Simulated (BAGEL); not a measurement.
# B3LYP/6-31G(d) (density fitting with cc-pvqz-jkfit, spherical functions) run of C3H4O (SMILES O=C1CC1)

What is the energy change on altering one bond length of C3H4O at B3LYP/6-31G* (density fitting with cc-pvqz-jkfit, spherical functions)? 

The results are computed with BAGEL 1.2.2.

2 further runs of the same task are left out: 2 set aside as unsound or not needed.

**What was measured.**

NIST CCCBDB quotes, for the gas: dipole moment 2.67 D.

How close the calculation comes is told below.

## (1) Starting point

C3H4O has 8 atoms, charge 0, and is taken as a singlet. As SMILES, `O=C1CC1`. Geometry: relaxed at PBE0-D4/def2-TZVP.

Bond lengths: O1–C2 1.191 Å, C2–C3 1.461 Å, C2–C4 1.461 Å, C3–C4 1.559 Å, C3–H5 1.085 Å, C3–H6 1.085 Å, C4–H7 1.085 Å, C4–H8 1.085 Å. Some angles: O1–C2–C3 147.8°, O1–C2–C4 147.8°, C3–C2–C4 64.5°, C2–C3–C4 57.8°, C2–C4–C3 57.8°, C2–C3–H5 118.8°, C2–C3–H6 118.8°, C4–C3–H5 117.6°, C4–C3–H6 117.6°, C2–C4–H7 118.8°.

## (2) A single-point energy at B3LYP/6-31G(d) (density fitting with cc-pvqz-jkfit, spherical functions)

Input file job.json:

```json
{ "bagel": [

{
  "title": "molecule",
  "basis": "6-31gs.json",
  "df_basis": "cc-pvqz-jkfit",
  "angstrom": true,
  "geometry": [
    { "atom": "O", "xyz": [   -1.866360,    0.508710,    0.864370 ] },
    { "atom": "C", "xyz": [   -0.817550,    0.222830,    0.378650 ] },
    { "atom": "C", "xyz": [    0.531030,    0.648400,    0.010540 ] },
    { "atom": "C", "xyz": [    0.011210,   -0.796200,   -0.261680 ] },
    { "atom": "H", "xyz": [    0.656030,    1.307070,   -0.842670 ] },
    { "atom": "H", "xyz": [    1.269970,    0.777560,    0.794590 ] },
    { "atom": "H", "xyz": [   -0.199200,   -1.069440,   -1.290510 ] },
    { "atom": "H", "xyz": [    0.414850,   -1.598930,    0.346710 ] }
  ]
},
{
  "title": "ks",
  "xc_func": "b3lyp"
},
{
  "title": "print",
  "file": "orbitals.molden",
  "orbitals": true
}

]}
```

The basis set 6-31G* is read from a file made from the Basis Set Exchange's data (not shown).

The run is started by

```console
BAGEL_NUM_THREADS=1 BAGEL job.json > job.out
```

What it wrote:

```text
* using 1 threads per process

  ===============================================================
  ===============================================================

  *** Geometry ***

  { "atom" : "O", "xyz" : [     -3.526909,      0.961323,      1.633423 ] },
  { "atom" : "C", "xyz" : [     -1.544946,      0.421088,      0.715545 ] },
  { "atom" : "C", "xyz" : [      1.003501,      1.225298,      0.019918 ] },
  { "atom" : "C", "xyz" : [      0.021184,     -1.504600,     -0.494504 ] },
  { "atom" : "H", "xyz" : [      1.239717,      2.470004,     -1.592416 ] },
  { "atom" : "H", "xyz" : [      2.399895,      1.469375,      1.501557 ] },
  { "atom" : "H", "xyz" : [     -0.376433,     -2.020949,     -2.438710 ] },
  { "atom" : "H", "xyz" : [      0.783953,     -3.021540,      0.655187 ] },

  Number of auxiliary basis functions:      628

  Since a DF basis is specified, we compute 2- and 3-index integrals:
    o Being stored without compression. Storage requirement is 0.021 GB

  Number of basis functions:       64
  Number of electrons      :       30

    * METHOD: MOLECULE                             0.31

  *** Kohn-Sham DFT ***

    * Removing 14993 points whose weight is below 1.00e-10
    * Grid points: 104255

  === Nuclear Repulsion ===
   109.3227153281

       - DIIS with orbital gradients will be used.

  === KS iteration (b3lyp / 6-31gs.json) ===
      0       -162.20558375          0.17017962           0.23
      1       -155.30213587          0.15218229           0.22
      2       -133.64064780          0.20811840           0.22
      3       -183.54186891          0.15753278           0.22
      4       -188.07891564          0.09296999           0.22
      5       -189.87637317          0.08347544           0.21
      6       -188.46548719          0.09732580           0.22
      7       -178.04886444          0.14076118           0.22
      8       -191.48582771          0.03491307           0.22
      9       -191.79070605          0.01968529           0.22
     10       -191.84926175          0.00946240           0.22
     11       -191.87223728          0.00400264           0.22
     12       -191.87514994          0.00232978           0.22
     13       -191.87662924          0.00052375           0.22
     14       -191.87670675          0.00006013           0.21
     15       -191.87670773          0.00002572           0.22
     16       -191.87670786          0.00001006           0.22
     17       -191.87670789          0.00000193           0.23
     18       -191.87670789          0.00000164           0.22
     19       -191.87670789          0.00000011           0.22
     20       -191.87670789          0.00000007           0.23
     21       -191.87670789          0.00000002           0.22
     22       -191.87670789          0.00000001           0.22
    * SCF iteration converged.

    * Permanent dipole moment:
           (   -0.941149,     0.256529,     0.435863) a.u.

    * METHOD: KS                                   5.43

    * METHOD: PRINT                                0.01

  ===============================================================
```

Wall time 6 s (1 thread of Arm Neoverse V2, shared host); peak memory 0.33 GiB.

## (3) The distorted shape

Input file calc.json:

```json
{ "bagel" : [

{
  "title" : "molecule",
  "basis" : "6-31gs.json",
  "df_basis" : "cc-pvqz-jkfit",
  "angstrom" : true,
  "geometry" : [
    { "atom" : "O", "xyz" : [   -3.124900,    0.851757,    1.447219 ] },
    { "atom" : "C", "xyz" : [   -0.817550,    0.222830,    0.378650 ] },
    { "atom" : "C", "xyz" : [    0.531030,    0.648400,    0.010540 ] },
    { "atom" : "C", "xyz" : [    0.011210,   -0.796200,   -0.261680 ] },
    { "atom" : "H", "xyz" : [    0.656030,    1.307070,   -0.842670 ] },
    { "atom" : "H", "xyz" : [    1.269970,    0.777560,    0.794590 ] },
    { "atom" : "H", "xyz" : [   -0.199200,   -1.069440,   -1.290510 ] },
    { "atom" : "H", "xyz" : [    0.414850,   -1.598930,    0.346710 ] }
  ]
},
{
  "title" : "ks",
  "xc_func" : "b3lyp",
  "charge" : 0
},
{
  "title" : "print",
  "file" : "orbitals.molden",
  "orbitals" : true
}

]}
```

The basis set 6-31G* is read from a file made from the Basis Set Exchange's data (not shown).

The run is started by

```console
BAGEL_NUM_THREADS=1 BAGEL calc.json > calc.out
```

What it wrote:

```text
* using 1 threads per process

  ===============================================================
  ===============================================================

  *** Geometry ***

  { "atom" : "O", "xyz" : [     -5.905205,      1.609587,      2.734848 ] },
  { "atom" : "C", "xyz" : [     -1.544946,      0.421088,      0.715545 ] },
  { "atom" : "C", "xyz" : [      1.003501,      1.225298,      0.019918 ] },
  { "atom" : "C", "xyz" : [      0.021184,     -1.504600,     -0.494504 ] },
  { "atom" : "H", "xyz" : [      1.239717,      2.470004,     -1.592416 ] },
  { "atom" : "H", "xyz" : [      2.399895,      1.469375,      1.501557 ] },
  { "atom" : "H", "xyz" : [     -0.376433,     -2.020949,     -2.438710 ] },
  { "atom" : "H", "xyz" : [      0.783953,     -3.021540,      0.655187 ] },

  Number of auxiliary basis functions:      628

  Since a DF basis is specified, we compute 2- and 3-index integrals:
    o Being stored without compression. Storage requirement is 0.021 GB

  Number of basis functions:       64
  Number of electrons      :       30

    * METHOD: MOLECULE                             0.35

  *** Kohn-Sham DFT ***

    * Removing 13665 points whose weight is below 1.00e-10
    * Grid points: 105583

  === Nuclear Repulsion ===
    89.1026875166

       - DIIS with orbital gradients will be used.

  === KS iteration (b3lyp / 6-31gs.json) ===
      0       -169.85907703          0.17992326           0.25
      1       -175.27748905          0.12213763           0.24
      2       -173.52934148          0.18786898           0.24
      3       -189.01157816          0.08658808           0.25
      4       -181.70018056          0.12596810           0.25
      5       -186.56033397          0.09775721           0.24
      6       -188.14456823          0.07180495           0.25
      7       -190.38722325          0.05281029           0.25
      8       -191.21290444          0.02883466           0.25
      9       -191.53349440          0.00621868           0.25
     10       -191.48150931          0.01234476           0.25
     11       -191.53479606          0.00518517           0.25
     12       -191.54545703          0.00080002           0.25
     13       -191.54573033          0.00042448           0.25
     14       -191.54583219          0.00002842           0.25
     15       -191.54583540          0.00001571           0.26
     16       -191.54583606          0.00000584           0.26
     17       -191.54583610          0.00000341           0.25
     18       -191.54583610          0.00000082           0.25
     19       -191.54583610          0.00000131           0.26
     20       -191.54583610          0.00000022           0.25
     21       -191.54583610          0.00000005           0.25
     22       -191.54583610          0.00000003           0.25
     23       -191.54583610          0.00000002           0.25
     24       -191.54583610          0.00000002           0.25
     25       -191.54583610          0.00000002           0.25
     26       -191.54583610          0.00000001           0.25
     27       -191.54583610          0.00000001           0.25
    * SCF iteration converged.

    * Permanent dipole moment:
           (   -2.198395,     0.599211,     1.018124) a.u.

    * METHOD: KS                                   7.44

    * METHOD: PRINT                                0.01

  ===============================================================
```

It took 8.1 s on 1 thread of Arm Neoverse V2, shared host; peak memory 0.33 GiB.

## (4) What came out

At B3LYP/6-31G* (density fitting with cc-pvqz-jkfit, spherical functions):

| quantity | value |
| --- | --- |
| first shape: total energy | -191.87671 Eh |
| first shape: dipole moment | 2.72 D |
| first shape: HOMO energy | -6.40 eV |
| first shape: LUMO energy | -0.80 eV |
| first shape: HOMO–LUMO gap | 5.60 eV |
| distorted shape: total energy | -191.54584 Eh |
| distorted shape: dipole moment | 6.34 D |
| distorted shape: HOMO energy | -6.17 eV |
| distorted shape: LUMO energy | -3.77 eV |
| distorted shape: HOMO–LUMO gap | 2.39 eV |
| energy change with the O1–C2 bond stretched from 1.191 to 2.619 Å | 9.003 eV |

In words: One bond (distorted shape) is far stretched, which a spin-restricted single reference describes badly; a broken-symmetry solution may lie lower. With the O1–C2 bond stretched from 1.191 to 2.619 Å the energy rises by 9.00 eV (208 kcal/mol). The first shape isn't relaxed at this level, so the change isn't measured from a minimum. A restricted reference can't describe the breaking bond well at this length. Experiment gives 2.67 D for the dipole moment (NIST CCCBDB), so the computed value is 0.05 D (1.7 %) too high.
